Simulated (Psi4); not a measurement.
# A workflow on CS (carbon monosulfide)

We compute a geometry optimisation (MP2/3-21G), then vibrational wavenumbers, then the energy (CCSD(T)/cc-pVDZ) of CS (carbon monosulfide). 

The results are computed with Psi4 1.11.

**Experimental background.**

From Huber and Herzberg, Constants of Diatomic Molecules, for the gas: bond length 1.53494 Å; harmonic wavenumber 1285.08 cm⁻¹.

The runs below are set against these values where they give the same quantity.

## 1. The structure to begin with

CS: 2 atoms, total charge 0, spin state singlet. SMILES: `[C-]#[S+]`. The bond length is the measured one. The run starts from this shape.

Bond lengths: C1–S2 1.535 Å.

## 2. A structure relaxation at MP2/3-21G (density fitting, density fitting for correlation) (run 1)

The input, input.dat:

```
memory 1600 MB

molecule system {
  0 1
  C      0.000000     0.000000     0.000000
  S      0.000000     0.000000     1.534941
  symmetry c1
}

set globals {
  basis        3-21G
  reference    rhf
  geom_maxiter 60
  freeze_core  true
}

E, wfn = optimize('mp2', return_wfn=True)
```

On the command line:

```bash
$ psi4 -i input.dat -o output.dat -n 1
```

output.dat:

```text
[...]
  Running in c1 symmetry.
[...]
  Nuclear repulsion =   33.096394079199136
[...]
  Multiplicity = 1
[...]
  Nalpha       = 11
  Nbeta        = 11
[...]
    Number of basis functions: 22
[...]
   @DF-RHF iter   1:  -433.11141064172813   -5.67241e-01   4.57863e-03 ADIIS/DIIS
[...]
   @DF-RHF iter   9:  -433.12072570322738   -3.97904e-13   1.97311e-11 DIIS
[...]
  @DF-RHF Final Energy:  -433.12072570322738
   => Energetics <=
    Nuclear Repulsion Energy =             31.5007144353736948
    One-Electron Energy =                -659.7139100208435138
    Two-Electron Energy =                 195.0924698822424830
    Total Energy =                       -433.1207257032273787
[...]
 Multipole Moments:
 ------------------------------------------------------------------------------------
     Multipole            Electronic (a.u.)      Nuclear  (a.u.)        Total (a.u.)
 ------------------------------------------------------------------------------------
 L = 1.  Multiply by 2.5417464519 to convert [e a0] to [Debye]
 Dipole X            :          0.0000000            0.0000000            0.0000000
 Dipole Y            :          0.0000000            0.0000000            0.0000000
 Dipole Z            :          0.2308538            0.0116139            0.2424677
 Magnitude           :                                                    0.2424677
[...]
  -Total Gradient:
     Atom            X                  Y                   Z
    ------   -----------------  -----------------  -----------------
       1        0.000000000000    -0.000000000000     0.000113476292
       2       -0.000000000000     0.000000000000    -0.000113476294
[...]
```

On the terminal:

```text
Optimizer: Optimization complete!
```

Run time: 6.3 s. Hardware: 1 thread of Intel Xeon Platinum 8259CL at 2.50GHz (Skylake/Cascade Lake), shared host; peak memory 0.21 GiB.

Step by step:

| step | energy from the first frame kept (eV) | largest force (eV/Å) |
| --- | --- | --- |
| 0 | 0.0000 | 3.8077 |
| 1 | -0.1302 | 0.8027 |
| 2 | -0.1375 | 0.1507 |
| 3 | -0.1378 | 0.0295 |
| 4 | -0.1378 | 0.0058 |

After the run. Bond lengths: C1–S2 1.613 Å.

## 3. The harmonic vibrations at MP2/3-21G (density fitting, density fitting for correlation) (run 2)

The input, calc.in:

```
memory 1600 mb

molecule geom {
  0 1
  C      0.000000     0.000000    -0.056534
  S      0.000000     0.000000     1.556160
  units angstrom
  symmetry c1
}

set t 600.0
set freeze_core true
set rotational_symmetry_number 1

freq("mp2/3-21G")
print_variables()
```

On the command line:

```bash
$ psi4 -n 1 calc.in calc.out
```

calc.out:

```text
[...]
  Running in c1 symmetry.
[...]
  Nuclear repulsion =   31.500713851679240
[...]
  Multiplicity = 1
[...]
  Nalpha       = 11
  Nbeta        = 11
[...]
    Number of basis functions: 22
[...]
   @DF-RHF iter   1:  -433.10800179653796   -7.00540e-01   5.79422e-03 ADIIS/DIIS
[...]
   @DF-RHF iter  12:  -433.12079979724984   -5.68434e-14   9.38154e-12 DIIS
[...]
    Orbital Energies [Eh]
    ---------------------
    Doubly Occupied:
       1A    -91.359127     2A    -11.342809     3A     -8.963683
       4A     -6.638586     5A     -6.634204     6A     -6.634204
       7A     -1.112391     8A     -0.697242     9A     -0.468777
      10A     -0.456886    11A     -0.456886
[...]
  @DF-RHF Final Energy:  -433.12079979724984
   => Energetics <=
    Nuclear Repulsion Energy =             31.5182201088316631
    One-Electron Energy =                -659.7484498846390579
    Two-Electron Energy =                 195.1094299785575856
    Total Energy =                       -433.1207997972497878
[...]
  -Total Gradient:
     Atom            X                  Y                   Z
    ------   -----------------  -----------------  -----------------
       1        0.000000000000     0.000000000000     0.000799107713
       2       -0.000000000000    -0.000000000000    -0.000799107719
[...]
  ==> Harmonic Vibrational Analysis <==
[...]
  Freq [cm^-1]                1105.4160
[...]
  IR activ [km/mol]            113.8506
[...]
  Total E_0, Enthalpy at 0 [K]                                                         -433.27436466 [Eh]
[...]
  Total H, Enthalpy at  600.00 [K]                                                     -433.26733177 [Eh]
[...]
  Total G, Gibbs energy at  600.00 [K]                                                 -433.32073885 [Eh]
[...]
```

Wall time 9.9 s (1 thread of Intel Xeon Platinum 8259CL at 2.50GHz (Skylake/Cascade Lake), shared host); peak memory 0.2 GiB.

## 4. A single-point energy at CCSD(T)/cc-pVDZ (run 3)

The input, cs.sdf:

```

     RDKit          3D

  2  1  0  0  0  0  0  0  0  0999 V2000
    0.0000    0.0000   -0.0565 C   0  0  0  0  0  0  0  0  0  0  0  0
    0.0000    0.0000    1.5562 S   0  0  0  0  0  0  0  0  0  0  0  0
  2  1  3  0
M  CHG  2   1  -1   2   1
M  END
$$$$
```

The input, cs.py:

```python
import psi4
from rdkit import Chem

psi4.set_memory(1600000000)
psi4.set_num_threads(1)
psi4.core.set_output_file('output.dat', False)

rd = Chem.SDMolSupplier('cs.sdf', removeHs=False, sanitize=False)[0]
xyz = rd.GetConformer().GetPositions()
atoms = '\n'.join(f'{a.GetSymbol()} {x:.4f} {y:.4f} {z:.4f}' for a, (x, y, z) in zip(rd.GetAtoms(), xyz))
m = psi4.geometry('0 1\n' + atoms + '\nsymmetry c1')

psi4.set_options(dict(basis='cc-pVDZ', scf_type='pk', freeze_core=True))

result, w = psi4.energy('ccsd(t)', molecule=m, return_wfn=True)
print(f'ccsd(t) energy: {result:.10f} Eh')
for k, v in sorted(psi4.core.scalar_variables().items()):
    print(f'{k:45s} {v:18.10f}')
```

On the command line:

```bash
$ python cs.py
```

output.dat:

```text
[...]
  Running in c1 symmetry.
[...]
  Nuclear repulsion =   31.500596654256835
[...]
  Multiplicity = 1
[...]
  Nalpha       = 11
  Nbeta        = 11
[...]
    Number of basis functions: 32
[...]
   @RHF iter   1:  -435.31195537947724   -7.58182e-01   2.94907e-03 ADIIS/DIIS
[...]
   @RHF iter  10:  -435.32196682929396   -2.84217e-13   3.51078e-09 DIIS
[...]
  @RHF Final Energy:  -435.32196682929396
   => Energetics <=
    Nuclear Repulsion Energy =             31.5005966542568352
    One-Electron Energy =                -662.4685343724167979
    Two-Electron Energy =                 195.6459708888659748
    Total Energy =                       -435.3219668292940128
[...]
 Multipole Moments:
 ------------------------------------------------------------------------------------
     Multipole            Electronic (a.u.)      Nuclear  (a.u.)        Total (a.u.)
 ------------------------------------------------------------------------------------
 L = 1.  Multiply by 2.5417464519 to convert [e a0] to [Debye]
 Dipole X            :          0.0000000            0.0000000            0.0000000
 Dipole Y            :          0.0000000            0.0000000            0.0000000
 Dipole Z            :          0.3997941            0.0116139            0.4114081
 Magnitude           :                                                    0.4114081
[...]
      * MP2 total energy                      = -435.571126731551885
[...]
      * CCSD total energy                     = -435.587473578953563
[...]
      * CCSD(T) total energy                  = -435.603526915845464
```

On the terminal:

```text
ccsd(t) energy: -435.6035269158 Eh
(T) CORRECTION ENERGY                              -0.0160533369
CC D1 DIAGNOSTIC                                    0.0633819794
CC D2 DIAGNOSTIC                                    0.1859902449
CC NEW D1 DIAGNOSTIC                                0.0633819794
CC T1 DIAGNOSTIC                                    0.0310825482
CCSD CORRELATION ENERGY                            -0.2655067497
CCSD DOUBLES ENERGY                                -0.2655067497
CCSD ITERATIONS                                    13.0000000000
CCSD OPPOSITE-SPIN CORRELATION ENERGY              -0.2089634870
CCSD SAME-SPIN CORRELATION ENERGY                  -0.0565432627
CCSD SINGLES ENERGY                                 0.0000000000
CCSD TOTAL ENERGY                                -435.5874735790
CCSD(T) CORRELATION ENERGY                         -0.2815600866
CCSD(T) TOTAL ENERGY                             -435.6035269158
CURRENT CORRELATION ENERGY                         -0.2815600866
CURRENT ENERGY                                   -435.6035269158
CURRENT REFERENCE ENERGY                         -435.3219668293
DD SOLVATION ENERGY                                 0.0000000000
HF KINETIC ENERGY                                 435.0740974670
HF POTENTIAL ENERGY                              -870.3960642963
HF TOTAL ENERGY                                  -435.3219668293
HF VIRIAL RATIO                                     2.0005697176
MP2 CORRELATION ENERGY                             -0.2491599023
MP2 DOUBLES ENERGY                                 -0.2491599023
MP2 OPPOSITE-SPIN CORRELATION ENERGY               -0.1840582808
MP2 SAME-SPIN CORRELATION ENERGY                   -0.0651016214
MP2 SINGLES ENERGY                                 -0.0000000000
MP2 TOTAL ENERGY                                 -435.5711267316
NUCLEAR REPULSION ENERGY                           31.5005966543
ONE-ELECTRON ENERGY                              -662.4685343724
PCM POLARIZATION ENERGY                             0.0000000000
PE ENERGY                                           0.0000000000
SCF ITERATION ENERGY                             -435.3219668293
SCF ITERATIONS                                     10.0000000000
SCF TOTAL ENERGY                                 -435.3219668293
TWO-ELECTRON ENERGY                               195.6459708889
```

Wall time 7.5 s (1 thread of Intel Xeon Platinum 8259CL at 2.50GHz (Skylake/Cascade Lake), shared host); peak memory 0.31 GiB.

## 5. Summary of results

```
                                                                quantity             value
                               run 1, MP2/3-21G: total energy at the end     -433.27688 Eh
           run 1, MP2/3-21G: correlation energy (6 core orbitals frozen)        -156.2 mEh
                                           run 1, MP2/3-21G: bond length           1.613 Å
                                    run 2, MP2/3-21G: correlation energy        -156.2 mEh
                                   run 2, MP2/3-21G: harmonic wavenumber         1105 cm⁻¹
                                     run 2, MP2/3-21G: zero-point energy        6.6 kJ/mol
run 2, MP2/3-21G: ideal-gas entropy at 600 K (symmetry number 1 as used)  55.9 cal/(mol K)
                                    run 3, CCSD(T)/cc-pVDZ: total energy     -435.60353 Eh
             run 3, CCSD(T)/cc-pVDZ: HOMO energy (Hartree–Fock orbitals)         -12.15 eV
             run 3, CCSD(T)/cc-pVDZ: LUMO energy (Hartree–Fock orbitals)           1.51 eV
           run 3, CCSD(T)/cc-pVDZ: HOMO–LUMO gap (Hartree–Fock orbitals)          13.65 eV
     run 3, CCSD(T)/cc-pVDZ: correlation energy (6 core orbitals frozen)        -281.6 mEh
                                  run 3, CCSD(T)/cc-pVDZ: (T) correction        -16.05 mEh
                                   run 3, CCSD(T)/cc-pVDZ: T1 diagnostic             0.031
```

What this shows: The optimisation (run 1, MP2/3-21G) took 5 steps and changed the energy by -0.138 eV. The one mode is real, so the shape is a minimum at this level. At MP2/3-21G: The measured harmonic wavenumber is 1285 cm⁻¹ (Huber and Herzberg, Constants of Diatomic Molecules); the computed value is 180 cm⁻¹ (14 %) too low. The T1 diagnostic (run 3, CCSD(T)/cc-pVDZ) of 0.031 is above the customary mark for such species, so a single reference may not serve. The triples (run 3, CCSD(T)/cc-pVDZ) make up 5.7 % of the correlation energy.
